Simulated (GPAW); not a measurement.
**NH (imidogen) at 3 levels**

Wanted: a comparison of 3 runs (UPBE/real-space grid, UPBE-D3(BJ)/szp(dzp), UPBE/dzp) of NH (imidogen). The job is set up through an ASE script.

The results are computed with GPAW 26.7.0.

11 further runs of the same task are left out: 1 for a known fault of the program, 8 that didn't finish, 2 set aside as unsound or not needed.

**What is known from experiment.**

Q: What is the bond length?
A: The isotope-independent Born–Oppenheimer equilibrium distance is 103.606721 ± 0.000013 pm, derived from a Dunham analysis of rotational and ro-vibrational data for NH, ¹⁵NH, ND and ¹⁵ND [1].

Q: What are the rotational constants of ¹⁵ND?
A: Millimetre and submillimetre-wave spectroscopy of a discharge in ¹⁵N₂, D₂ and argon, in a cell cooled by liquid nitrogen, gives B₀ = 261083.4809 ± 0.0096 MHz and B₁ = 253597.797 ± 0.024 MHz, with 1σ statistical errors [1]. Zero-point motion places B₀ about 1.4 % below the equilibrium constant, as half the step from B₀ to B₁ shows.

Q: How large is the spin-spin splitting?
A: For ¹⁵ND in v = 0, the same spectra give the electron spin-spin parameter λ₀ = 27544.852 ± 0.022 MHz [1]; the zero-field splitting D is 2λ.

Q: What are the hyperfine constants?
A: In v = 0 of ¹⁵ND, the Fermi contact constants b_F are −26.519 ± 0.020 MHz for ¹⁵N and −10.062 ± 0.021 MHz for D, and the dipolar constants c are 95.154 ± 0.056 MHz and 14.236 ± 0.078 MHz [1]. The deuterium quadrupole coupling eQq is 0.271 ± 0.093 MHz [1], so its 1σ error is about a third of the value.

Q: Where does NH emit?
A: A peak at 336.0 nm in the optical emission of an Ar/H₂/N₂ hollow cathode discharge is attributed, with reference to earlier work, to the A ³Π–X ³Σ⁻ band [2]. It is the position of an emission band, not a vertical excitation energy.

Sources

[1] "The rotational spectrum of $^{15}$ND. Isotopic-independent Dunham-type analysis of the imidogen radical" (2018, arXiv:1811.02370)
[2] "Generation of Ammonia in a Pulsed Hollow Cathode Discharge Operated in an Ar/H2/N2 Gas Mixture Detected by Fourier Transform Infrared" (2024, doi:10.1021/acssuschemeng.4c08054)

This is context; the session makes no direct comparison.

## (1) The structure to begin with

NH: 2 atoms, total charge 0, spin state triplet. As SMILES, `[NH]`. The bond length is the measured one.

Bond lengths: N1–H2 1.036 Å.

## (2) The charge distribution at UPBE/real-space grid (scalar-relativistic datasets) (run 1)

Contents of hn.py:

```python
import numpy as np
from ase import Atoms
from ase.units import Bohr, Debye
from gpaw import GPAW

# Structure
positions_bohr = np.array(
              [[  0.000000,   0.000000,   0.000000],
               [  0.000000,   0.000000,   1.958153]])
molecule = Atoms(['N', 'H'], positions=positions_bohr * Bohr)
molecule.center(vacuum=4.5)
molecule.set_initial_magnetic_moments([2.0, 0.0])

# Calculator
calculator = GPAW(mode='fd',
                  h=0.18,
                  xc='PBE',
                  occupations={'name': 'fermi-dirac', 'width': 0.0, 'fixmagmom': True},
                  maxiter=150,
                  symmetry='off',
                  txt='-')
molecule.calc = calculator

energy = molecule.get_potential_energy()
print(f'Energy: {energy:.5f} eV')
forces = molecule.get_forces()
print('Forces (eV/Ang)')
for symbol, f in zip(molecule.symbols, forces):
    print(f'{symbol:2} {f[0]:9.4f} {f[1]:9.4f} {f[2]:9.4f}')
dipole = molecule.get_dipole_moment() / Debye
print(f'Dipole = {np.linalg.norm(dipole):.3f} D')
print('Moments:', molecule.get_magnetic_moments().round(3))
```

Started as:

```console
$ python3 hn.py
```

The program printed:

```text
[...]
Number of symmetries: 1
[...]
  Number of IBZ points: 1
[...]
Spin-components: 2 (collinear spins)
Bands:           5
[...]
  Valence electrons: 6.0
[...]
  Grid points: [52 52 56]
  Charge: 0.0  # |e|
[...]
    cutoffs:
[...]
occupation numbers:
  Fixed magnetic moment: 2.000
[...]
xc functional:
  name: PBE with 2 nearest neighbor stencil
[...]
|iter     |     time |      energy | eigst |  dens |  magmom |
[...]
|iter:   1| 00:00:02 |   -8.138401 | +1.08 |       |  +2.0000|
[...]
|iter:  16| 00:00:24 |   -8.119061c| -7.69c| -5.16c|  +2.0000|
Converged in 16 steps
[...]
Energy contributions relative to reference atoms: (reference = -1494.211666)
Energy contributions:
  Kinetic:           9.550089
  Coulomb:         -10.025780
  Zero:              0.342886
  External:          0.000000
  Xc:               -7.986257
  Entropy:           0.000000
  Spinorbit:         0.000000
  ----------------------------
  Free energy:      -8.119061
  Extrapolated:     -8.119061
dipole moment: (-0.000000, -0.000000, 0.312356)  # |e|*Ang
Total magnetic moment: (0.000000, 0.000000, 2.000000)
Local magnetic moments
|        x |        y |         z |
|----------|----------|-----------|
| 0.000000 | 0.000000 |  0.689224 |  # N    0
| 0.000000 | 0.000000 | -0.010686 |  # H    1
Fermi levels: -2.392, -6.138
Eigenvalues  # (at kpt = [0.000, 0.000, 0.000])
| band index |      eig [eV] | occ [0-1] |      eig [eV] | occ [0-1] |
|------------|---------------|-----------|---------------|-----------|
|          0 |       -20.927 |     1.000 |       -18.368 |     1.000 |
|          1 |        -9.756 |     1.000 |        -8.662 |     1.000 |
|          2 |        -7.927 |     1.000 |        -4.350 |     0.000 |
|          3 |        -7.927 |     1.000 |        -4.350 |     0.000 |
|          4 |        -0.433 |     0.000 |        -0.003 |     0.000 |
Gap: 3.916 eV
Transition (v -> c):
[...]
Force computation time: 0.029  # s
Forces (eV/Ang)
N    -0.0000    0.0000   -0.5515
H     0.0000   -0.0000    0.4981
Dipole = 1.500 D
Moments: [ 0.689 -0.011]
```

It took 25 s on 1 thread of Intel Xeon Platinum 8259CL at 2.50GHz (Skylake/Cascade Lake), shared host; peak memory 0.5 GiB.

## (3) Energy and one-electron properties at UPBE-D3(BJ)/szp(dzp) (scalar-relativistic datasets) (run 2)

Contents of calc.py:

```python
import numpy as np
from ase import Atoms
from ase.calculators.mixing import SumCalculator
from ase.units import Bohr, Debye
from dftd3.ase import DFTD3
from gpaw import GPAW
from gpaw.utilities.adjust_cell import adjust_cell

positions_bohr = np.array(
              [[  0.000000,   0.000000,   0.000000],
               [  0.000000,   0.000000,   1.958153]])
atoms = Atoms(['N', 'H'], positions=positions_bohr * Bohr)
adjust_cell(atoms, 3.0, h=0.18)
atoms.set_initial_magnetic_moments([2.0, 0.0])

dft = GPAW(mode='lcao',
           basis='szp(dzp)',
           h=0.18,
           xc='PBE',
           occupations={'name': 'fermi-dirac', 'width': 0.01, 'fixmagmom': True},
           maxiter=100,
           symmetry='off',
           txt='-')
atoms.calc = SumCalculator([DFTD3(method='PBE', damping='d3bj'), dft])

energy = atoms.get_potential_energy()
print(f'Energy = {energy:.5f} eV')
forces = atoms.get_forces()
print('Forces (eV/Ang)')
for symbol, f in zip(atoms.symbols, forces):
    print(f'{symbol:2} {f[0]:9.4f} {f[1]:9.4f} {f[2]:9.4f}')
dipole = dft.get_dipole_moment(atoms) / Debye
print(f'Dipole: {np.linalg.norm(dipole):.3f} D')
print('Moments:', dft.get_magnetic_moments(atoms).round(3))
```

Started as:

```console
$ python3 calc.py
```

The program printed:

```text
[...]
Number of symmetries: 1
[...]
  Number of IBZ points: 1
[...]
basis functions: 13
Spin-components: 2 (collinear spins)
Bands:           5
[...]
  Valence electrons: 6.0
[...]
  Grid points: [36 36 40]
  Charge: 0.0  # |e|
[...]
    cutoffs:
[...]
occupation numbers:
  Fixed magnetic moment: 2.000
[...]
xc functional:
  name: PBE with 2 nearest neighbor stencil
[...]
|iter     |     time |      energy | eigst |  dens |  magmom |
[...]
|iter:   1| 00:00:02 |   -6.248175 |      c|       |  +1.9989|
[...]
|iter:   9| 00:00:05 |   -6.484482c|      c| -4.16c|  +2.0001|
Converged in 9 steps
[...]
Energy contributions relative to reference atoms: (reference = -1494.211666)
Energy contributions:
  Kinetic:           9.118438
  Coulomb:          -8.294810
  Zero:              0.229848
  External:          0.000000
  Xc:               -7.537958
  Entropy:          -0.000000
  Spinorbit:         0.000000
  ----------------------------
  Free energy:      -6.484482
  Extrapolated:     -6.484482
dipole moment: (0.000000, 0.000000, 0.228536)  # |e|*Ang
Total magnetic moment: (0.000000, 0.000000, 2.000050)
Local magnetic moments
|        x |        y |         z |
|----------|----------|-----------|
| 0.000000 | 0.000000 |  0.682347 |  # N    0
| 0.000000 | 0.000000 | -0.005497 |  # H    1
Fermi levels: -1.385, -6.896
Eigenvalues  # (at kpt = [0.000, 0.000, 0.000])
| band index |      eig [eV] | occ [0-1] |      eig [eV] | occ [0-1] |
|------------|---------------|-----------|---------------|-----------|
|          0 |       -21.006 |     1.000 |       -18.482 |     1.000 |
|          1 |        -9.484 |     1.000 |        -8.287 |     1.000 |
|          2 |        -7.760 |     1.000 |        -4.031 |     0.000 |
|          3 |        -7.760 |     1.000 |        -4.031 |     0.000 |
|          4 |         3.324 |     0.000 |         4.146 |     0.000 |
Gap: 7.355 eV
Transition (v -> c):
[...]
Force computation time: 0.068  # s
Forces (eV/Ang)
N     0.0000    0.0000   -3.6722
H     0.0000    0.0000    3.5946
Dipole: 1.098 D
Moments: [ 0.682 -0.005]
```

Wall time 5.8 s (1 thread of Intel Xeon Platinum 8259CL at 2.50GHz (Skylake/Cascade Lake), shared host); peak memory 0.27 GiB.

## (4) The charge distribution at UPBE/dzp (scalar-relativistic datasets) (run 3)

Contents of hn.xyz:

```xyz
2

N      0.000000     0.000000     0.000000
H      0.000000     0.000000     1.036210
```

Contents of sp.py:

```python
import numpy as np
from ase.io import read
from ase.units import Debye
from gpaw import GPAW

# Atomic positions
molecule = read('hn.xyz')
molecule.center(vacuum=4.5)
molecule.set_initial_magnetic_moments([2.0, 0.0])

# Ground state
calc = GPAW(mode='lcao',
            basis='dzp',
            h=0.18,
            xc='PBE',
            occupations={'name': 'fermi-dirac', 'width': 0.0, 'fixmagmom': True},
            maxiter=150,
            symmetry='off',
            txt='-')
molecule.calc = calc

energy = molecule.get_potential_energy()
print(f'Energy                  {energy:.5f} eV')
forces = molecule.get_forces()
print('Forces (eV/Ang)')
for symbol, f in zip(molecule.symbols, forces):
    print(f'{symbol:2} {f[0]:9.4f} {f[1]:9.4f} {f[2]:9.4f}')
dipole = molecule.get_dipole_moment() / Debye
print(f'Dipole: {np.linalg.norm(dipole):.3f} D')
print('Moments:', molecule.get_magnetic_moments().round(3))
```

Started as:

```console
$ python sp.py > sp.log
```

The program printed:

```text
[...]
Number of symmetries: 1
[...]
  Number of IBZ points: 1
[...]
basis functions: 18
Spin-components: 2 (collinear spins)
Bands:           5
[...]
  Valence electrons: 6.0
[...]
  Grid points: [52 52 56]
  Charge: 0.0  # |e|
[...]
    cutoffs:
[...]
occupation numbers:
  Fixed magnetic moment: 2.000
[...]
xc functional:
  name: PBE with 2 nearest neighbor stencil
[...]
|iter     |     time |      energy | eigst |  dens |  magmom |
[...]
|iter:   1| 00:00:05 |   -7.223248 |      c|       |  +1.9988|
[...]
|iter:   9| 00:00:14 |   -7.408145c|      c| -4.11c|  +2.0000|
Converged in 9 steps
[...]
Energy contributions relative to reference atoms: (reference = -1494.211666)
Energy contributions:
  Kinetic:           9.286842
  Coulomb:          -8.541402
  Zero:              0.199650
  External:          0.000000
  Xc:               -8.353235
  Entropy:           0.000000
  Spinorbit:         0.000000
  ----------------------------
  Free energy:      -7.408145
  Extrapolated:     -7.408145
dipole moment: (-0.000000, -0.000000, 0.297043)  # |e|*Ang
Total magnetic moment: (0.000000, 0.000000, 2.000018)
Local magnetic moments
|        x |        y |         z |
|----------|----------|-----------|
| 0.000000 | 0.000000 |  0.697479 |  # N    0
| 0.000000 | 0.000000 | -0.010001 |  # H    1
Fermi levels: -0.950, -5.606
Eigenvalues  # (at kpt = [0.000, 0.000, 0.000])
| band index |      eig [eV] | occ [0-1] |      eig [eV] | occ [0-1] |
|------------|---------------|-----------|---------------|-----------|
|          0 |       -20.574 |     1.000 |       -18.014 |     1.000 |
|          1 |        -9.275 |     1.000 |        -8.108 |     1.000 |
|          2 |        -7.439 |     1.000 |        -3.772 |     0.000 |
|          3 |        -7.439 |     1.000 |        -3.772 |     0.000 |
|          4 |         1.873 |     0.000 |         2.481 |     0.000 |
Gap: 5.645 eV
Transition (v -> c):
[...]
Force computation time: 0.100  # s
Forces (eV/Ang)
N     0.0000    0.0000   -1.3992
H    -0.0000   -0.0000    1.3482
Dipole: 1.427 D
Moments: [ 0.697 -0.01 ]
```

It took 14 s on 1 thread of Intel Xeon Platinum 8259CL at 2.50GHz (Skylake/Cascade Lake), shared host; peak memory 0.56 GiB.

## (5) Overview of the runs

```tsv
run	level	mode	vacuum round the molecule	energy (Eh)	dipole moment (D)	HOMO energy (eV)	LUMO energy (eV)	wall time
1	UPBE/real-space grid (scalar-relativistic datasets)	fd	4.5	-55.209636	1.50	-7.93	-4.35	25 s
2	UPBE-D3(BJ)/szp(dzp) (scalar-relativistic datasets)	lcao	3	-55.149765	1.10	-7.76	-4.03	5.8 s
3	UPBE/dzp (scalar-relativistic datasets)	lcao	4.5	-55.183510	1.43	-7.44	-3.77	14 s
```

## (6) Outcome

```
                                                     quantity       value
run 3: energy as printed (from the program's reference atoms)  -7.4081 eV
                                         run 3: dipole moment      1.43 D
                    run 3: HOMO energy (highest over α and β)    -7.44 eV
                     run 3: LUMO energy (lowest over α and β)    -3.77 eV
                              run 3: largest force on an atom  1.399 eV/Å
```

The dipole moment (its size) runs from 1.10 D (UPBE-D3(BJ)/szp(dzp)) to 1.50 D (UPBE/real-space grid). All runs together took 45 s, the longest 25 s.
